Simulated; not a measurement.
We consider In₂HgTe₄ (I-4, No. 82), described by PBEsol (plane waves, PAW).

Numerical settings: plane-wave cutoff 520 eV, 8×8×8 k mesh, Fermi–Dirac smearing 0.01 eV, scalar-relativistic PAW data made under PBE.

Cell (measured lattice):

```
CELL_PARAMETERS angstrom
     -3.09300     3.09300     6.18500
      3.09300    -3.09300     6.18500
      3.09300     3.09300    -6.18500
ATOMIC_POSITIONS crystal
  In 0.75000 0.25000 0.50000
  Hg 0.00000 0.00000 0.00000
  Te 0.36500 0.40500 0.50000
  Te 0.59500 0.09500 0.96000
  Te 0.90500 0.86500 0.50000
  Te 0.13500 0.63500 0.04000
  In 0.50000 0.50000 0.00000
```

Problem. What does this level give for the band gap?

Solution. 
band gap: 0.68 eV

Measured, for comparison: band gap 0.86 eV (temperature not stated, not corrected to a static lattice; as tabulated in Kim et al. (2020), doi:10.1038/s41597-020-00723-8).

Note: cell and atoms aren't relaxed at this level (largest force component 0.36 eV/Å, pressure 2.4 GPa).

Spin–orbit coupling is not included; with these elements it can move the gap by several tenths of an eV or more.

The computed numbers hold no vibrational or temperature effects.

Cost on a shared machine: around 5 core-minutes (rough).
